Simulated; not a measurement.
**AlC2+ (triplet): correlated methods under varied settings**

What do other methods and options give for AlC2+ (triplet) at this geometry, and how long do they take?

Program: an electronic-structure code, Gaussian basis. Level of theory: the settings change from run to run. These are calculated values, not measurements.

26 further runs of the same task are left out: 10 that didn't finish, 16 set aside as unsound or not needed.

### 1 What is computed

The geometry is a PBE0/def2-TZVP stationary point (not a proven minimum) of the parent state, kept for this charge and spin.

3 atoms, charge 1, spin multiplicity 3.

Atoms are counted from 1 here; the program's logs count them from 0.

Bond lengths: Al1–C2 1.883 Å, C2–C3 1.244 Å. Angles: Al1–C2–C3 180.0°.

Coordinates:

```xyz
3
C2Al
Al    0.0000    0.0000    1.6697
C     0.0000    0.0000   -0.2129
C     0.0000    0.0000   -1.4568
```

### 2 CASSCF(2,5)/6-31G

The input, in.yaml:

```yaml
crystal:
  periodic: [false, false, false]
  atoms:
    - {symbol: Al, position_ang: [0.000000, 0.000000, 1.669700]}
    - {symbol: C, position_ang: [0.000000, 0.000000, -0.212900]}
    - {symbol: C, position_ang: [0.000000, 0.000000, -1.456800]}
basis:
  gaussian: {orbitals: 6-31G}
total_charge: 1
magnetization: {spin_polarized: false, initial_magnetization: 2}
correlation: {active_space: {window: {electrons: 2, orbitals: 5}}}
```

Run with:

```sh
dft run in.yaml --threads 1 --pin off --events-out ev --progress --plain --max-ram 2393MiB
```

The log of the run:

```text
Functional definition: HF
  name "HF"
  cite "Fock, Z. Phys. 61, 126 (1930) doi:10.1007/BF01340294"
  parent pbe
  exchange = exact_x
  correlation = 0
392 factors; integrals over basis functions are off by at most 2.1e-4 eV
mean field evaluation 1: about -8625.6143 eV, gradient 3.1e1 eV
mean field evaluation 2: about -8625.6290 eV, gradient 3.1e1 eV
mean field evaluation 4: about -8629.9090 eV, gradient 5.2e0 eV
mean field evaluation 8: about -8630.0644 eV, gradient 8.3e-2 eV
mean field evaluation 16: about -8629.5784 eV, gradient 3.0e-1 eV
mean field evaluation 32: about -8627.4652 eV, gradient 1.1e0 eV
mean field evaluation 64: about -8629.6020 eV, gradient 6.9e0 eV
mean field -8630.06447055 eV, -317.1490196248 hartree, gradient 2.7e-6 eV, S^2 2.000000; 10 other end points of the search recorded, 0 dependent functions left out
reference -8630.06447055 eV, -317.1490196248 hartree; 13, 11 occupied and 18, 20 virtual orbitals, 392 factors
state -8630.06778036 eV, -317.1491412580 hartree
Total energy: -8630.06778036 eV, -317.1491412580 hartree
```

Wall time 3.8 s (1 thread of AMD EPYC, shared host).

From the report: 25 determinants; active occupations 1.00, 1.00, 0.00, 0.00, 0.00.

### 3 CCSD on ROHF/6-31G*

in.yaml: that of step 2 with these lines changed.

```diff
@@ -7,5 +7,7 @@
 basis:
-  gaussian: {orbitals: 6-31G}
+  gaussian: {orbitals: "6-31G*"}
 total_charge: 1
 magnetization: {spin_polarized: false, initial_magnetization: 2}
-correlation: {active_space: {window: {electrons: 2, orbitals: 5}}}
+correlation: {method: ccsd, electrons: outside_noble_gas}
+scf: {omitted_lower_state_checks: [cluster_reference]}
+output: {forces: true}
```

Same command.

The log of the run (excerpt; [...] marks lines left out):

```text
Functional definition: HF
  name "HF"
  cite "Fock, Z. Phys. 61, 126 (1930) doi:10.1007/BF01340294"
  parent pbe
[...]
453 factors; integrals over basis functions are off by at most 9.1e-4 eV
[...]
mean field -8630.96046724 eV, -317.1819468961 hartree, gradient 2.2e-6 eV, S^2 2.000000; 9 other end points of the search recorded, 0 dependent functions left out
7 core orbitals not correlated: weight in the atoms' cores, before any rotation towards them, 1.000 or more for the frozen orbitals, at most 0.000 for the correlated occupied ones
reference -8630.96046724 eV, -317.1819468961 hartree; 6, 4 occupied and 36, 38 virtual orbitals, 453 factors
second order -6.66721340 eV of doubles, -0.06617038 eV of singles
cycle   1  -6.69442353 eV  change    4.2e-2 eV  update   9.3e-2
[...]
cycle  18  -7.15815579 eV  change    5.1e-7 eV  update   4.4e-7
[...]
Total energy: -8638.11862303 eV, -317.4450042692 hartree
Atom 0 at     0.000000     0.000000     1.669700 Å, force    -0.000000    -0.000000    -0.791486 eV/Å
Atom 1 at     0.000000     0.000000    -0.212900 Å, force     0.000000    -0.000000    -0.324129 eV/Å
Atom 2 at     0.000000     0.000000    -1.456800 Å, force     0.000000     0.000000     1.115614 eV/Å
Dipole moment:    -0.000000    -0.000000     0.960555 e Å
Checks for a lower state left out: cluster_reference
```

It took 6.5 s on 1 thread of AMD EPYC, shared host.

From the report: correlation -7.1582 eV; T1 0.032; largest double amplitude 0.08.

### 4 CASSCF(2,5)/def2-SVP

The input, in.yaml:

```yaml
crystal:
  periodic: [false, false, false]
  atoms:
    - {symbol: Al, position_ang: [0.000000, 0.000000, 1.669700]}
    - {symbol: C, position_ang: [0.000000, 0.000000, -0.212900]}
    - {symbol: C, position_ang: [0.000000, 0.000000, -1.456800]}
basis:
  gaussian: {orbitals: def2-SVP}
total_charge: 1
magnetization: {spin_polarized: false, initial_magnetization: 2}
correlation: {active_space: {window: {electrons: 2, orbitals: 5}}}
output: {forces: true}
```

Launched as before.

The log of the run (excerpt; [...] marks lines left out):

```text
Functional definition: HF
  name "HF"
  cite "Fock, Z. Phys. 61, 126 (1930) doi:10.1007/BF01340294"
  parent pbe
[...]
450 factors; integrals over basis functions are off by at most 1.0e-3 eV
[...]
mean field -8627.54842987 eV, -317.0565568355 hartree, gradient 1.6e-6 eV, S^2 2.000000; 10 other end points of the search recorded, 0 dependent functions left out
reference -8627.54842987 eV, -317.0565568355 hartree; 13, 11 occupied and 33, 35 virtual orbitals, 450 factors
state -8627.55132522 eV, -317.0566632376 hartree
[...]
Total energy: -8627.55132522 eV, -317.0566632376 hartree
Atom 0 at     0.000000     0.000000     1.669700 Å, force     0.000000    -0.000000    -0.849956 eV/Å
Atom 1 at     0.000000     0.000000    -0.212900 Å, force    -0.000000    -0.000000    -3.370834 eV/Å
Atom 2 at     0.000000     0.000000    -1.456800 Å, force     0.000000     0.000000     4.220790 eV/Å
Dipole moment:     0.000000     0.000000     1.005469 e Å
```

Run time: 22 s. Hardware: 1 thread of AMD EPYC, shared host.

From the report: 25 determinants; active occupations 1.00, 1.00, 0.00, 0.00, 0.00.

### 5 CCSD on UHF/cc-pVDZ

The input, in.yaml:

```yaml
crystal:
  periodic: [false, false, false]
  atoms:
    - {symbol: Al, position_ang: [0.000000, 0.000000, 1.669700]}
    - {symbol: C, position_ang: [0.000000, 0.000000, -0.212900]}
    - {symbol: C, position_ang: [0.000000, 0.000000, -1.456800]}
basis:
  gaussian: {orbitals: cc-pVDZ}
total_charge: 1
magnetization: {spin_polarized: true, initial_magnetization: 2}
correlation: {method: ccsd, electrons: outside_noble_gas}
accuracy: high
output: {forces: true}
```

Launched as before.

The log of the run (excerpt; [...] marks lines left out):

```text
Functional definition: HF
  name "HF"
  cite "Fock, Z. Phys. 61, 126 (1930) doi:10.1007/BF01340294"
  parent pbe
[...]
912 factors; integrals over basis functions are off by at most 3.0e-9 eV
[...]
mean field -8631.95298335 eV, -317.2184211903 hartree, gradient 2.7e-8 eV, S^2 2.540888; 15 other end points of the search recorded, 0 dependent functions left out
determinant -8631.95298335 eV, -317.2184211903 hartree, with singles and doubles -8638.49737824 eV, -317.4589232663 hartree
determinant -8631.35874850 eV, -317.1965834624 hartree, with singles and doubles -8637.91085984 eV, -317.4373691127 hartree
determinant -8631.24805615 eV, -317.1925155934 hartree, with singles and doubles -8637.64363471 eV, -317.4275487704 hartree
determinant -8630.04118901 eV, -317.1481640442 hartree, with singles and doubles -8636.76410500 eV, -317.3952266496 hartree
[...]
determinant -8631.31013955 eV, -317.1947971162 hartree, with singles and doubles -8638.29467712 eV, -317.4514741379 hartree
7 core orbitals not correlated: weight in the atoms' cores, before any rotation towards them, 1.000 or more for the frozen orbitals, at most 0.000 for the correlated occupied ones
reference -8631.95298335 eV, -317.2184211903 hartree; 6, 4 occupied and 33, 35 virtual orbitals, 912 factors
second order -5.43597278 eV of doubles, -0.00000000 eV of singles
cycle   1  -6.54806908 eV  change   -3.7e-3 eV  update   5.0e-3
[...]
cycle  27  -6.56288614 eV  change   3.8e-10 eV  update  2.2e-10
[...]
Total energy: -8638.51586949 eV, -317.4596028076 hartree
Atom 0 at     0.000000     0.000000     1.669700 Å, force     0.000000     0.000000    -0.416069 eV/Å
Atom 1 at     0.000000     0.000000    -0.212900 Å, force    -0.000000    -0.000000     0.246015 eV/Å
Atom 2 at     0.000000     0.000000    -1.456800 Å, force     0.000000     0.000000     0.170055 eV/Å
Dipole moment:    -0.000000    -0.000000     0.981074 e Å
```

Wall time 30 s (1 thread of AMD EPYC, shared host).

From the report: ⟨S²⟩ of the determinant 2.541 (pure triplet: 2.00); correlation -6.5629 eV; T1 0.077; largest double amplitude 0.09. The determinant is far from a pure spin state, so its energy mixes those of several spin states (harmless only where they are near-degenerate, as at dissociation).

### 6 BCCD(T) on UHF/cc-pVDZ

in.yaml: that of step 5 with these lines changed.

```diff
@@ -7,7 +7,6 @@
 basis:
-  gaussian: {orbitals: cc-pVDZ}
+  gaussian: {orbitals: cc-pVDZ, fitting: {mean_field: def2-universal-jkfit}}
 total_charge: 1
 magnetization: {spin_polarized: true, initial_magnetization: 2}
-correlation: {method: ccsd, electrons: outside_noble_gas}
-accuracy: high
+correlation: {method: bccd_t, electrons: valence}
 output: {forces: true}
```

Same command.

The log of the run (excerpt; [...] marks lines left out):

```text
Functional definition: HF
  name "HF"
  cite "Fock, Z. Phys. 61, 126 (1930) doi:10.1007/BF01340294"
  parent pbe
[...]
278 factors; integrals over basis functions are off by at most 5.0e-2 eV
[...]
mean field -8631.95211175 eV, -317.2183891595 hartree, gradient 3.8e-6 eV, S^2 2.540806; 15 other end points of the search recorded, 0 dependent functions left out
determinant -8631.95211175 eV, -317.2183891595 hartree, with singles and doubles -8638.49792847 eV, -317.4589434870 hartree
determinant -8631.35795252 eV, -317.1965542107 hartree, with singles and doubles -8637.91140196 eV, -317.4373890353 hartree
determinant -8631.24727638 eV, -317.1924869376 hartree, with singles and doubles -8637.64418569 eV, -317.4275690185 hartree
determinant -8630.04036812 eV, -317.1481338768 hartree, with singles and doubles -8636.76476782 eV, -317.3952510078 hartree
[...]
7 core orbitals not correlated: weight in the atoms' cores, before any rotation towards them, 1.000 or more for the frozen orbitals, at most 0.000 for the correlated occupied ones
reference -8631.95211175 eV, -317.2183891595 hartree; 6, 4 occupied and 33, 35 virtual orbitals, 278 factors
second order -5.43700918 eV of doubles, -0.00000000 eV of singles
cycle   1  -6.51467296 eV  change    3.1e-2 eV  update   4.1e-2
[...]
cycle  16  -6.54308341 eV  change   -1.5e-6 eV  update   7.5e-7
perturbative correction -0.42215004 eV, -0.0155137280 hartree
[...]
Total energy: -8638.91734521 eV, -317.4743567679 hartree
Atom 0 at     0.000000     0.000000     1.669700 Å, force    -0.000000    -0.000000    -0.350810 eV/Å
Atom 1 at     0.000000     0.000000    -0.212900 Å, force     0.000000    -0.000000     0.986220 eV/Å
Atom 2 at     0.000000     0.000000    -1.456800 Å, force    -0.000000     0.000000    -0.635410 eV/Å
Dipole moment:     0.000000    -0.000000     0.953352 e Å
```

Wall time 20 s (1 thread of AMD EPYC, shared host).

From the report: ⟨S²⟩ of the determinant 2.541 (pure triplet: 2.00); correlation -6.9652 eV; largest double amplitude 0.08. The determinant is far from a pure spin state, so its energy mixes those of several spin states (harmless only where they are near-degenerate, as at dissociation).

### 7 All runs side by side

| level | correlated | functions | energy (eV) | time |
| --- | --- | --- | --- | --- |
| CASSCF(2,5)/6-31G |  | 31 | -8630.0678 | 3.8 s |
| CCSD on ROHF/6-31G* | outside noble gas | 49 | -8638.1186 | 6.5 s |
| CASSCF(2,5)/def2-SVP |  | 46 | -8627.5513 | 22 s |
| CCSD on UHF/cc-pVDZ | outside noble gas | 46 | -8638.5159 | 30 s |
| BCCD(T) on UHF/cc-pVDZ | valence | 46 | -8638.9173 | 20 s |

### 8 Results

| quantity | value |
| --- | --- |
| runs | 5 |
| quickest | CASSCF(2,5)/6-31G, 3.8 s |
| slowest | CCSD on UHF/cc-pVDZ, 30 s |

What this shows: Total energies in different bases, with other cores or another treatment of relativity can't be set against each other. CCSD on UHF/cc-pVDZ took 8 times as long as CASSCF(2,5)/6-31G; the jobs differ in more than the method.
